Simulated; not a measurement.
# AlPH₄ (quintet): inputs that go wrong, part 2 of 3

Gaussian basis; the settings change from run to run.

## Step 5: Attempt 4

Contents of in.yaml:

```yaml
crystal:
  periodic: [false, false, false]
  atoms:
    - {symbol: Al, position_ang: [0.035572, -0.099368, 1.314200]}
    - {symbol: P, position_ang: [0.056378, 0.101792, -1.121922]}
    - {symbol: H, position_ang: [-1.211925, -0.903411, 0.557786]}
    - {symbol: H, position_ang: [-0.379300, 1.294008, 1.970397]}
    - {symbol: H, position_ang: [0.147375, -1.224328, -1.603666]}
    - {symbol: H, position_ang: [-1.240858, 0.365653, -1.627923]}
basis:
  gaussian: {orbitals: "6-31G*"}
magnetization: {spin_polarized: true, initial_magnetization: 4}
hamiltonian: {xc: {name: B3LYP}}
correlation: {method: bccd_t, electrons: outside_noble_gas}
scf: {lower_state_search: off}
```

Launch:

```console
dft run in.yaml --threads 1 --pin off --events-out ev --progress --plain --max-ram 2393MiB
```

The program printed:

```text
Functional definition: B3LYP
  name "B3LYP"
  cite "Stephens, Devlin, Chabalowski & Frisch, J. Phys. Chem. 98, 11623 (1994) doi:10.1021/j100096a001"
  cite "Becke, Phys. Rev. A 38, 3098 (1988) doi:10.1103/PhysRevA.38.3098"
  cite "Lee, Yang & Parr, Phys. Rev. B 37, 785 (1988) doi:10.1103/PhysRevB.37.785"
  cite "Vosko, Wilk & Nusair, Can. J. Phys. 58, 1200 (1980) doi:10.1139/p80-159"
  parameter a0 = 0.2
  parameter ax = 0.72
  parameter ac = 0.81
  exchange = (1 - a0 - ax)*slater_x + ax*b88_x + a0*exact_x
  correlation = (1 - ac)*vwn_rpa_c + ac*lyp_c
these checks for a lower state are left out or cut short: stability, starts, cluster_reference, orbital_swaps, neighbouring_geometries, increment
458 factors; integrals over basis functions are off by at most 8.4e-4 eV
mean field evaluation 1: about -15940.7010 eV, gradient 7.7e0 eV
mean field evaluation 2: about -15940.8382 eV, gradient 7.6e0 eV
mean field evaluation 4: about -15941.1817 eV, gradient 5.0e0 eV
mean field evaluation 8: about -15941.4598 eV, gradient 3.9e-1 eV
mean field evaluation 16: about -15941.4713 eV, gradient 3.2e-2 eV
mean field evaluation 32: about -15941.4716 eV, gradient 2.8e-5 eV
mean field -15941.47155083 eV, -585.8382739756 hartree, gradient 7.8e-6 eV, S^2 6.006135; 0 other end points of the search recorded, 0 dependent functions left out
10 core orbitals not correlated: weight in the atoms' cores, before any rotation towards them, 1.000 or more for the frozen orbitals, at most 0.000 for the correlated occupied ones
reference -15907.80129313 eV, -584.6009148275 hartree; 8, 4 occupied and 28, 32 virtual orbitals, 458 factors
second order -3.79168835 eV of doubles, -0.25236765 eV of singles
cycle   1  -4.61941924 eV  change   -5.8e-1 eV  update   7.2e-2
cycle   2  -4.85667024 eV  change   -2.4e-1 eV  update   3.1e-2
cycle   3  -4.91430526 eV  change   -5.8e-2 eV  update   1.6e-2
cycle   4  -4.91957693 eV  change   -5.3e-3 eV  update   1.1e-2
cycle   5  -4.92289760 eV  change   -3.3e-3 eV  update   8.2e-3
cycle   6  -4.92476133 eV  change   -1.9e-3 eV  update   7.7e-3
cycle   7  -4.92582684 eV  change   -1.1e-3 eV  update   7.5e-3
cycle   8  -4.92498158 eV  change    8.5e-4 eV  update   7.6e-3
cycle   9  -4.92561740 eV  change   -6.4e-4 eV  update   7.6e-3
cycle  10  -4.93405665 eV  change   -8.4e-3 eV  update   7.7e-3
cycle  11  -4.93170750 eV  change    2.3e-3 eV  update   8.0e-3
cycle  12  -4.97310123 eV  change   -4.1e-2 eV  update   8.7e-3
cycle  13  -5.50345800 eV  change   -5.3e-1 eV  update   1.1e-2
cycle  14  -5.13027180 eV  change    3.7e-1 eV  update   8.0e-2
cycle  15  -5.10674333 eV  change    2.4e-2 eV  update   3.0e-2
cycle  16  -5.10996058 eV  change   -3.2e-3 eV  update   2.8e-2
cycle  17  -5.04612108 eV  change    6.4e-2 eV  update   2.8e-2
cycle   1  -4.96734767 eV  update   1.9e-2
cycle   2  -4.95819238 eV  change    9.2e-3 eV  update   1.1e-2
cycle   3  -4.95632163 eV  change    1.9e-3 eV  update   1.1e-2
cycle   4  -4.95571058 eV  change    6.1e-4 eV  update   1.1e-2
cycle   5  -4.97569591 eV  change   -2.0e-2 eV  update   1.1e-2
cycle   6  -5.00576819 eV  change   -3.0e-2 eV  update   1.4e-2
cycle   7  -4.98749015 eV  change    1.8e-2 eV  update   1.6e-2
cycle   8  -5.08435280 eV  change   -9.7e-2 eV  update   1.7e-2
cycle   9  -5.67017665 eV  change   -5.9e-1 eV  update   2.5e-2
cycle  10  -5.21058812 eV  change    4.6e-1 eV  update   8.7e-2
cycle  11  -5.13094141 eV  change    8.0e-2 eV  update   3.5e-2
cycle  12  -5.08184618 eV  change    4.9e-2 eV  update   2.9e-2
cycle  13  -4.99278163 eV  change    8.9e-2 eV  update   3.9e-2
cycle  14  -5.05377933 eV  change   -6.1e-2 eV  update   1.6e-2
cycle  15  -5.08939617 eV  change   -3.6e-2 eV  update   2.2e-2
cycle  16  -5.14985318 eV  change   -6.0e-2 eV  update   2.4e-2
cycle  17  -5.25435643 eV  change   -1.0e-1 eV  update   2.8e-2
cycle  18  -5.24999267 eV  change    4.4e-3 eV  update   3.7e-2
cycle  19  -5.45266055 eV  change   -2.0e-1 eV  update   3.6e-2
cycle  20  -5.40592349 eV  change    4.7e-2 eV  update   5.4e-2
cycle  21  -5.36080529 eV  change    4.5e-2 eV  update   5.1e-2
cycle  22  -5.22379710 eV  change    1.4e-1 eV  update   4.6e-2
cycle  23  -5.15669379 eV  change    6.7e-2 eV  update   9.5e-2
cycle  24  -5.17225642 eV  change   -1.6e-2 eV  update   2.9e-2
cycle  25  -5.34439593 eV  change   -1.7e-1 eV  update   3.1e-2
cycle  26  -5.33606144 eV  change    8.3e-3 eV  update   4.4e-2
cycle  27  -5.41120536 eV  change   -7.5e-2 eV  update   4.3e-2
cycle  28  -5.30878066 eV  change    1.0e-1 eV  update   4.9e-2
cycle  29  -5.30942911 eV  change   -6.5e-4 eV  update   4.1e-2
cycle  30  -5.27472114 eV  change    3.5e-2 eV  update   4.1e-2
cycle  31  -5.31551640 eV  change   -4.1e-2 eV  update   3.8e-2
cycle  32  -5.36247764 eV  change   -4.7e-2 eV  update   4.1e-2
cycle  33  -5.13272045 eV  change    2.3e-1 eV  update   1.7e-1
cycle  34  -5.18767898 eV  change   -5.5e-2 eV  update   2.6e-2
cycle  35  -5.22013094 eV  change   -3.2e-2 eV  update   2.9e-2
cycle  36  -5.25650814 eV  change   -3.6e-2 eV  update   3.2e-2
cycle  37  -5.22178238 eV  change    3.5e-2 eV  update   3.4e-2
cycle  38  -5.22414147 eV  change   -2.4e-3 eV  update   3.2e-2
cycle  39  -5.22623340 eV  change   -2.1e-3 eV  update   3.2e-2
cycle  40  -5.20746921 eV  change    1.9e-2 eV  update   3.2e-2
cycle  41  -5.21011333 eV  change   -2.6e-3 eV  update   3.0e-2
cycle  42  -4.86363855 eV  change    3.5e-1 eV  update   3.1e-2
cycle  43  -5.13727990 eV  change   -2.7e-1 eV  update   2.9e-2
cycle  44  -5.07650452 eV  change    6.1e-2 eV  update   2.6e-2
cycle  45  -4.98750318 eV  change    8.9e-2 eV  update   2.1e-2
cycle  46  -5.03043117 eV  change   -4.3e-2 eV  update   1.7e-2
cycle  47  -5.04277244 eV  change   -1.2e-2 eV  update   1.8e-2
cycle  48  -5.02777313 eV  change    1.5e-2 eV  update   1.8e-2
cycle  49  -5.02708360 eV  change    6.9e-4 eV  update   1.7e-2
cycle  50  -5.03285290 eV  change   -5.8e-3 eV  update   2.9e-2
cycle  51  -5.02521349 eV  change    7.6e-3 eV  update   3.9e-2
cycle  52  -5.27434528 eV  change   -2.5e-1 eV  update   4.4e-2
cycle  53  -5.50865083 eV  change   -2.3e-1 eV  update   4.5e-2
cycle  54  -5.41480162 eV  change    9.4e-2 eV  update   6.1e-2
cycle  55  -5.54249295 eV  change   -1.3e-1 eV  update   4.7e-2
cycle  56  -5.73331910 eV  change   -1.9e-1 eV  update   5.6e-2
cycle  57  -5.74480184 eV  change   -1.1e-2 eV  update   7.3e-2
cycle  58  -5.77767271 eV  change   -3.3e-2 eV  update   7.4e-2
cycle  59  -6.35509848 eV  change   -5.8e-1 eV  update   8.0e-2
cycle  60  -7.22423635 eV  change   -8.7e-1 eV  update   1.3e-1
cycle  61  -5.18828755 eV  change     2.0e0 eV  update   2.0e-1
cycle  62  -5.14822090 eV  change    4.0e-2 eV  update   2.4e-2
cycle  63  -5.16841035 eV  change   -2.0e-2 eV  update   3.4e-2
cycle  64  -5.17794491 eV  change   -9.5e-3 eV  update   4.2e-2
cycle  65  -5.28283595 eV  change   -1.0e-1 eV  update   3.4e-2
cycle  66  -5.24485620 eV  change    3.8e-2 eV  update   2.5e-2
cycle  67  -5.22164038 eV  change    2.3e-2 eV  update   2.3e-2
cycle  68  -5.22465766 eV  change   -3.0e-3 eV  update   2.1e-2
cycle  69  -5.30563146 eV  change   -8.1e-2 eV  update   2.1e-2
cycle  70  -5.25716159 eV  change    4.8e-2 eV  update   3.1e-2
cycle  71  -5.26276415 eV  change   -5.6e-3 eV  update   2.3e-2
cycle  72  -5.27017093 eV  change   -7.4e-3 eV  update   2.7e-2
cycle  73  -5.23234943 eV  change    3.8e-2 eV  update   2.2e-2
cycle  74  -5.26385173 eV  change   -3.2e-2 eV  update   1.3e-2
cycle  75  -5.27899121 eV  change   -1.5e-2 eV  update   1.3e-2
cycle  76  -5.27631956 eV  change    2.7e-3 eV  update   1.3e-2
cycle  77  -5.27087455 eV  change    5.4e-3 eV  update   1.3e-2
cycle  78  -5.26729463 eV  change    3.6e-3 eV  update   1.5e-2
cycle  79  -5.26571150 eV  change    1.6e-3 eV  update   1.4e-2
cycle  80  -5.26089577 eV  change    4.8e-3 eV  update   1.3e-2
cycle  81  -5.25359608 eV  change    7.3e-3 eV  update   1.2e-2
cycle  82  -5.23429456 eV  change    1.9e-2 eV  update   1.2e-2
cycle  83  -5.26590140 eV  change   -3.2e-2 eV  update   1.3e-2
cycle  84  -5.26971550 eV  change   -3.8e-3 eV  update   9.3e-3
cycle  85  -5.22834584 eV  change    4.1e-2 eV  update   8.2e-3
cycle  86  -5.25312342 eV  change   -2.5e-2 eV  update   8.0e-3
cycle  87  -5.19702854 eV  change    5.6e-2 eV  update   8.0e-3
cycle  88  -5.20137939 eV  change   -4.4e-3 eV  update   7.0e-3
cycle  89  -5.18196090 eV  change    1.9e-2 eV  update   6.9e-3
cycle  90  -5.20095319 eV  change   -1.9e-2 eV  update   6.7e-3
cycle  91  -5.19841463 eV  change    2.5e-3 eV  update   6.5e-3
cycle  92  -5.19746913 eV  change    9.5e-4 eV  update   6.5e-3
cycle  93  -5.20288633 eV  change   -5.4e-3 eV  update   6.6e-3
cycle  94  -5.16612432 eV  change    3.7e-2 eV  update   6.6e-3
cycle  95  -5.14728874 eV  change    1.9e-2 eV  update   6.4e-3
cycle  96  -5.15459198 eV  change   -7.3e-3 eV  update   6.1e-3
cycle  97  -5.16645113 eV  change   -1.2e-2 eV  update   5.4e-3
cycle  98  -5.15142627 eV  change    1.5e-2 eV  update   5.2e-3
cycle  99  -5.10921509 eV  change    4.2e-2 eV  update   5.0e-3
cycle 100  -5.14301179 eV  change   -3.4e-2 eV  update   5.2e-3
cycle 101  -5.08290291 eV  change    6.0e-2 eV  update   4.9e-3
cycle 102  -5.09724569 eV  change   -1.4e-2 eV  update   5.9e-3
cycle 103  -5.08816784 eV  change    9.1e-3 eV  update   5.5e-3
cycle 104  -5.15442000 eV  change   -6.6e-2 eV  update   5.9e-3
cycle 105  -5.14426403 eV  change    1.0e-2 eV  update   4.9e-3
cycle 106  -5.13233532 eV  change    1.2e-2 eV  update   5.0e-3
cycle 107  -5.13272989 eV  change   -3.9e-4 eV  update   5.0e-3
cycle 108  -5.13435615 eV  change   -1.6e-3 eV  update   5.0e-3
cycle 109  -5.13510433 eV  change   -7.5e-4 eV  update   5.0e-3
cycle 110  -5.12943733 eV  change    5.7e-3 eV  update   5.1e-3
cycle 111  -5.12846560 eV  change    9.7e-4 eV  update   5.1e-3
cycle 112  -5.12603954 eV  change    2.4e-3 eV  update   5.1e-3
cycle 113  -5.13817874 eV  change   -1.2e-2 eV  update   5.1e-3
cycle 114  -5.13380189 eV  change    4.4e-3 eV  update   5.2e-3
cycle 115  -5.13469568 eV  change   -8.9e-4 eV  update   4.9e-3
cycle 116  -5.13942280 eV  change   -4.7e-3 eV  update   4.8e-3
cycle 117  -5.12620271 eV  change    1.3e-2 eV  update   4.9e-3
cycle 118  -5.12453039 eV  change    1.7e-3 eV  update   4.8e-3
cycle 119  -5.12510235 eV  change   -5.7e-4 eV  update   4.8e-3
cycle 120  -5.12134151 eV  change    3.8e-3 eV  update   4.8e-3
cycle 121  -5.11588211 eV  change    5.5e-3 eV  update   4.8e-3
cycle 122  -5.09334327 eV  change    2.3e-2 eV  update   4.8e-3
cycle 123  -5.11057757 eV  change   -1.7e-2 eV  update   5.1e-3
cycle 124  -5.11273476 eV  change   -2.2e-3 eV  update   5.0e-3
cycle 125  -5.10362244 eV  change    9.1e-3 eV  update   5.0e-3
cycle 126  -5.11825162 eV  change   -1.5e-2 eV  update   4.8e-3
cycle 127  -5.11253600 eV  change    5.7e-3 eV  update   4.9e-3
cycle 128  -5.10473038 eV  change    7.8e-3 eV  update   4.8e-3
cycle 129  -5.10472454 eV  change    5.8e-6 eV  update   4.8e-3
cycle 130  -5.09432164 eV  change    1.0e-2 eV  update   4.7e-3
cycle 131  -5.09422695 eV  change    9.5e-5 eV  update   4.6e-3
cycle 132  -5.09377695 eV  change    4.5e-4 eV  update   4.7e-3
cycle 133  -5.10651952 eV  change   -1.3e-2 eV  update   4.8e-3
cycle 134  -5.10363613 eV  change    2.9e-3 eV  update   4.5e-3
cycle 135  -5.10053510 eV  change    3.1e-3 eV  update   4.5e-3
cycle 136  -5.11015577 eV  change   -9.6e-3 eV  update   4.6e-3
cycle 137  -5.08634378 eV  change    2.4e-2 eV  update   4.6e-3
cycle 138  -5.09738404 eV  change   -1.1e-2 eV  update   4.6e-3
cycle 139  -5.10030348 eV  change   -2.9e-3 eV  update   4.7e-3
cycle 140  -5.09498441 eV  change    5.3e-3 eV  update   4.6e-3
cycle 141  -5.09659032 eV  change   -1.6e-3 eV  update   4.9e-3
cycle 142  -5.09871129 eV  change   -2.1e-3 eV  update   4.5e-3
cycle 143  -5.09578899 eV  change    2.9e-3 eV  update   4.6e-3
cycle 144  -5.09680200 eV  change   -1.0e-3 eV  update   4.6e-3
cycle 145  -5.08996564 eV  change    6.8e-3 eV  update   4.6e-3
cycle 146  -5.08437828 eV  change    5.6e-3 eV  update   4.7e-3
cycle 147  -5.09744328 eV  change   -1.3e-2 eV  update   4.6e-3
cycle 148  -5.06755798 eV  change    3.0e-2 eV  update   4.9e-3
cycle 149  -5.06141275 eV  change    6.1e-3 eV  update   4.6e-3
cycle 150  -5.05857895 eV  change    2.8e-3 eV  update   4.7e-3
cycle 151  -5.07009263 eV  change   -1.2e-2 eV  update   4.9e-3
cycle 152  -5.06463771 eV  change    5.5e-3 eV  update   4.9e-3
cycle 153  -5.08177903 eV  change   -1.7e-2 eV  update   4.8e-3
cycle 154  -5.07229897 eV  change    9.5e-3 eV  update   4.7e-3
cycle 155  -5.06861104 eV  change    3.7e-3 eV  update   4.7e-3
cycle 156  -5.10421655 eV  change   -3.6e-2 eV  update   4.8e-3
cycle 157  -5.07004398 eV  change    3.4e-2 eV  update   5.0e-3
cycle 158  -5.09147576 eV  change   -2.1e-2 eV  update   4.8e-3
cycle 159  -5.05144838 eV  change    4.0e-2 eV  update   5.0e-3
cycle 160  -5.07339979 eV  change   -2.2e-2 eV  update   5.3e-3
cycle 161  -5.06404104 eV  change    9.4e-3 eV  update   5.2e-3
cycle 162  -5.06975523 eV  change   -5.7e-3 eV  update   5.0e-3
cycle 163  -5.04328456 eV  change    2.6e-2 eV  update   4.8e-3
cycle 164  -5.06180297 eV  change   -1.9e-2 eV  update   5.1e-3
cycle 165  -5.05235884 eV  change    9.4e-3 eV  update   5.5e-3
cycle 166  -5.04627681 eV  change    6.1e-3 eV  update   5.3e-3
cycle 167  -5.05074407 eV  change   -4.5e-3 eV  update   5.2e-3
cycle 168  -5.04702522 eV  change    3.7e-3 eV  update   5.1e-3
cycle 169  -5.05788948 eV  change   -1.1e-2 eV  update   5.1e-3
cycle 170  -5.04529147 eV  change    1.3e-2 eV  update   5.3e-3
cycle 171  -5.02743706 eV  change    1.8e-2 eV  update   5.0e-3
cycle 172  -4.85889122 eV  change    1.7e-1 eV  update   4.9e-3
cycle 173  -4.96872365 eV  change   -1.1e-1 eV  update   7.9e-3
cycle 174  -4.98752158 eV  change   -1.9e-2 eV  update   7.1e-3
cycle 175  -4.95154223 eV  change    3.6e-2 eV  update   6.3e-3
cycle 176  -4.95067933 eV  change    8.6e-4 eV  update   6.8e-3
cycle 177  -4.95756621 eV  change   -6.9e-3 eV  update   6.8e-3
cycle 178  -4.97502767 eV  change   -1.7e-2 eV  update   6.4e-3
cycle 179  -4.99476765 eV  change   -2.0e-2 eV  update   6.2e-3
cycle 180  -5.02655786 eV  change   -3.2e-2 eV  update   5.8e-3
cycle 181  -5.02155505 eV  change    5.0e-3 eV  update   5.5e-3
cycle 182  -5.01876101 eV  change    2.8e-3 eV  update   5.7e-3
cycle 183  -5.05411825 eV  change   -3.5e-2 eV  update   5.2e-3
cycle 184  -5.05213677 eV  change    2.0e-3 eV  update   5.3e-3
cycle 185  -5.04993566 eV  change    2.2e-3 eV  update   5.2e-3
cycle 186  -5.05218807 eV  change   -2.3e-3 eV  update   5.3e-3
cycle 187  -5.04986524 eV  change    2.3e-3 eV  update   5.4e-3
cycle 188  -5.05239448 eV  change   -2.5e-3 eV  update   5.2e-3
cycle 189  -5.04080458 eV  change    1.2e-2 eV  update   5.2e-3
cycle 190  -5.00811041 eV  change    3.3e-2 eV  update   5.2e-3
cycle 191  -5.02285985 eV  change   -1.5e-2 eV  update   6.0e-3
cycle 192  -4.99113066 eV  change    3.2e-2 eV  update   6.1e-3
cycle 193  -5.00263453 eV  change   -1.2e-2 eV  update   5.3e-3
cycle 194  -5.00327947 eV  change   -6.4e-4 eV  update   5.4e-3
cycle 195  -5.02390063 eV  change   -2.1e-2 eV  update   5.7e-3
cycle 196  -5.02091557 eV  change    3.0e-3 eV  update   5.8e-3
cycle 197  -5.02581429 eV  change   -4.9e-3 eV  update   6.1e-3
cycle 198  -5.03457133 eV  change   -8.8e-3 eV  update   6.1e-3
cycle 199  -4.93672922 eV  change    9.8e-2 eV  update   6.2e-3
cycle 200  -4.99202735 eV  change   -5.5e-2 eV  update   6.6e-3
cycle 201  -4.99987164 eV  change   -7.8e-3 eV  update   6.7e-3
cycle 202  -4.99845864 eV  change    1.4e-3 eV  update   5.7e-3
cycle 203  -4.97676521 eV  change    2.2e-2 eV  update   5.7e-3
cycle 204  -4.95513598 eV  change    2.2e-2 eV  update   6.1e-3
cycle 205  -4.96195709 eV  change   -6.8e-3 eV  update   6.2e-3
cycle 206  -4.99632167 eV  change   -3.4e-2 eV  update   6.5e-3
cycle 207  -5.00896164 eV  change   -1.3e-2 eV  update   5.6e-3
cycle 208  -4.97998620 eV  change    2.9e-2 eV  update   5.5e-3
cycle 209  -4.98310934 eV  change   -3.1e-3 eV  update   5.8e-3
cycle 210  -4.99447341 eV  change   -1.1e-2 eV  update   5.5e-3
cycle 211  -4.99142252 eV  change    3.1e-3 eV  update   6.0e-3
cycle 212  -4.98393284 eV  change    7.5e-3 eV  update   6.1e-3
cycle 213  -4.98407867 eV  change   -1.5e-4 eV  update   6.1e-3
cycle 214  -4.98854976 eV  change   -4.5e-3 eV  update   6.2e-3
cycle 215  -4.98161720 eV  change    6.9e-3 eV  update   5.8e-3
cycle 216  -4.98331406 eV  change   -1.7e-3 eV  update   6.1e-3
cycle 217  -4.94059848 eV  change    4.3e-2 eV  update   6.1e-3
cycle 218  -4.95954054 eV  change   -1.9e-2 eV  update   6.4e-3
cycle 219  -4.97727679 eV  change   -1.8e-2 eV  update   9.0e-3
cycle 220  -4.89935339 eV  change    7.8e-2 eV  update   6.4e-3
cycle 221  -4.95425153 eV  change   -5.5e-2 eV  update   7.8e-3
cycle 222  -4.95835845 eV  change   -4.1e-3 eV  update   7.6e-3
cycle 223  -4.95378238 eV  change    4.6e-3 eV  update   7.3e-3
cycle 224  -4.87859501 eV  change    7.5e-2 eV  update   6.9e-3
cycle 225  -4.88628403 eV  change   -7.7e-3 eV  update   7.8e-3
cycle 226  -4.85554517 eV  change    3.1e-2 eV  update   7.3e-3
cycle 227  -4.83178299 eV  change    2.4e-2 eV  update   7.5e-3
cycle 228  -4.70893045 eV  change    1.2e-1 eV  update   7.6e-3
cycle 229  -4.66768177 eV  change    4.1e-2 eV  update   9.7e-3
cycle 230  -4.56374086 eV  change    1.0e-1 eV  update   1.1e-2
cycle 231  -4.56556363 eV  change   -1.8e-3 eV  update   1.4e-2
cycle 232  -5.13381714 eV  change   -5.7e-1 eV  update   1.3e-2
cycle 233  -5.03810087 eV  change    9.6e-2 eV  update   5.5e-3
cycle 234  -5.04235593 eV  change   -4.3e-3 eV  update   4.4e-3
cycle 235  -4.95629368 eV  change    8.6e-2 eV  update   4.3e-3
cycle 236  -4.97296518 eV  change   -1.7e-2 eV  update   4.5e-3
cycle 237  -4.96369168 eV  change    9.3e-3 eV  update   4.5e-3
cycle 238  -4.92863819 eV  change    3.5e-2 eV  update   5.6e-3
cycle 239  -4.88302175 eV  change    4.6e-2 eV  update   5.5e-3
cycle 240  -4.88990326 eV  change   -6.9e-3 eV  update   6.7e-3
cycle 241  -4.89763145 eV  change   -7.7e-3 eV  update   6.6e-3
cycle 242  -4.88695054 eV  change    1.1e-2 eV  update   6.5e-3
cycle 243  -4.87895023 eV  change    8.0e-3 eV  update   6.2e-3
cycle 244  -4.91922143 eV  change   -4.0e-2 eV  update   7.1e-3
cycle 245  -4.94829394 eV  change   -2.9e-2 eV  update   6.1e-3
cycle 246  -4.94508582 eV  change    3.2e-3 eV  update   5.3e-3
cycle 247  -4.95319097 eV  change   -8.1e-3 eV  update   5.3e-3
cycle 248  -4.81755926 eV  change    1.4e-1 eV  update   5.5e-3
cycle 249  -4.84548061 eV  change   -2.8e-2 eV  update   1.2e-2
cycle 250  -4.80987707 eV  change    3.6e-2 eV  update   8.7e-3
cycle 251  -4.84099731 eV  change   -3.1e-2 eV  update   1.0e-2
cycle 252  -4.79677591 eV  change    4.4e-2 eV  update   8.9e-3
cycle 253  -4.91808925 eV  change   -1.2e-1 eV  update   1.2e-2
cycle 254  -4.88170017 eV  change    3.6e-2 eV  update   5.9e-3
cycle 255  -4.83319928 eV  change    4.9e-2 eV  update   6.1e-3
cycle 256  -4.84128148 eV  change   -8.1e-3 eV  update   6.8e-3
cycle 257  -4.77552509 eV  change    6.6e-2 eV  update   6.6e-3
cycle 258  -4.88591297 eV  change   -1.1e-1 eV  update   1.0e-2
cycle 259  -4.91543747 eV  change   -3.0e-2 eV  update   7.0e-3
cycle 260  -4.80553957 eV  change    1.1e-1 eV  update   6.9e-3
cycle 261  -4.81777971 eV  change   -1.2e-2 eV  update   9.0e-3
cycle 262  -4.84332993 eV  change   -2.6e-2 eV  update   8.6e-3
cycle 263  -4.84709301 eV  change   -3.8e-3 eV  update   9.3e-3
cycle 264  -4.82106097 eV  change    2.6e-2 eV  update   7.7e-3
cycle 265  -4.78048413 eV  change    4.1e-2 eV  update   7.4e-3
cycle 266  -4.76958575 eV  change    1.1e-2 eV  update   7.8e-3
cycle 267  -4.80795482 eV  change   -3.8e-2 eV  update   7.9e-3
cycle 268  -4.83272790 eV  change   -2.5e-2 eV  update   7.3e-3
cycle 269  -4.59356608 eV  change    2.4e-1 eV  update   7.0e-3
cycle 270  -4.80119474 eV  change   -2.1e-1 eV  update   1.2e-2
cycle 271  -4.87754360 eV  change   -7.6e-2 eV  update   7.1e-3
cycle 272  -4.87692509 eV  change    6.2e-4 eV  update   6.1e-3
cycle 273  -4.87502626 eV  change    1.9e-3 eV  update   6.3e-3
cycle 274  -4.87584371 eV  change   -8.2e-4 eV  update   6.9e-3
cycle 275  -4.87143110 eV  change    4.4e-3 eV  update   6.9e-3
cycle 276  -4.86040557 eV  change    1.1e-2 eV  update   7.2e-3
cycle 277  -4.86490068 eV  change   -4.5e-3 eV  update   8.0e-3
cycle 278  -4.85704164 eV  change    7.9e-3 eV  update   7.7e-3
cycle 279  -4.87195910 eV  change   -1.5e-2 eV  update   7.0e-3
cycle 280  -4.76263991 eV  change    1.1e-1 eV  update   6.6e-3
cycle 281  -4.83343192 eV  change   -7.1e-2 eV  update   8.8e-3
cycle 282  -4.81590683 eV  change    1.8e-2 eV  update   7.5e-3
cycle 283  -4.85418806 eV  change   -3.8e-2 eV  update   1.0e-2
cycle 284  -4.85352192 eV  change    6.7e-4 eV  update   7.4e-3
cycle 285  -4.83784214 eV  change    1.6e-2 eV  update   7.6e-3
cycle 286  -4.83924996 eV  change   -1.4e-3 eV  update   8.2e-3
cycle 287  -4.80642564 eV  change    3.3e-2 eV  update   8.5e-3
cycle 288  -4.82342269 eV  change   -1.7e-2 eV  update   9.2e-3
cycle 289  -4.82969895 eV  change   -6.3e-3 eV  update   8.2e-3
cycle 290  -4.84535545 eV  change   -1.6e-2 eV  update   5.9e-3
cycle 291  -4.79284859 eV  change    5.3e-2 eV  update   5.6e-3
cycle 292  -4.78993983 eV  change    2.9e-3 eV  update   6.4e-3
cycle 293  -4.77353434 eV  change    1.6e-2 eV  update   6.4e-3
cycle 294  -4.79721897 eV  change   -2.4e-2 eV  update   6.8e-3
cycle 295  -4.83332694 eV  change   -3.6e-2 eV  update   6.3e-3
cycle 296  -4.81387306 eV  change    1.9e-2 eV  update   5.5e-3
cycle 297  -4.82539893 eV  change   -1.2e-2 eV  update   5.4e-3
cycle 298  -4.81769586 eV  change    7.7e-3 eV  update   6.0e-3
cycle 299  -4.84938246 eV  change   -3.2e-2 eV  update   7.1e-3
Error: not converged in 300 cycles: update norm 4.975e-3, energy change 2.818e-2 eV, smallest ratio of the change in the update to the step in singles and doubles: 3.4e-4
```

It took 18 s on 1 thread of Arm Neoverse V2, shared host.

**Diagnosis.** The run did not converge. It says: «not converged in 300 cycles: update norm 4.975e-3, energy change 2.818e-2 eV, smallest ratio of the change in the update to the step in singles and doubles: 3.4e-4». 

(Continued in part 3 of 3.)
